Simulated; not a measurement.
In the unnamed program at the r²SCAN level (PAW), Pd in the fcc (Cu type) structure (Fm-3m) relaxes to a = 3.907 Å. Pd has 12 nearest neighbours from 2.76 Å (cuboctahedral).

Electronic character: metallic (no gap). Gap from r²SCAN with spin–orbit coupling: none (metallic).

An equation-of-state fit gives a bulk modulus of 185 GPa. The relaxed-ion elastic constants in GPa are C11 = 218, C12 = 169, C44 = 73.8. The elastic constants imply a Debye temperature near 273 K.

Measured, for comparison: a (Å) 3.876 [static lattice; 0 K; as given in Daniel Mejia-Rodriguez, S. B. Trickey, Physical review. B. (2018), arXiv:1807.09216] against 3.907; B₀ (GPa) 195 [static lattice; 0 K; as given in Vázquez-Parga, Fernández-Martínez, Viñes, J. Chem. Theory Comput. (2023), doi:10.1021/acs.jctc.3c00612] against 185; C11 (GPa) 234 [0 K or low temperature; 0 K; as given in Cristiano Malica, Andrea Dal Corso, Journal of Physics Condensed Matter (2021), arXiv:2109.00459] against 218. The calculation is for a static lattice.

The cell was relaxed with r²SCAN under the symmetry of its start. The run is not spin-polarised. As this level gives no gap, shear constants depend on the k-mesh and smearing (Fermi–Dirac, 0.1 eV here). On the denser mesh and wider smearing of the elastic run this cell carries a stress of 0.4 GPa. Scalar-relativistic: spin–orbit coupling is off unless named, which matters more the heavier the elements.

Potentials: the later of the program's two PAW sets.
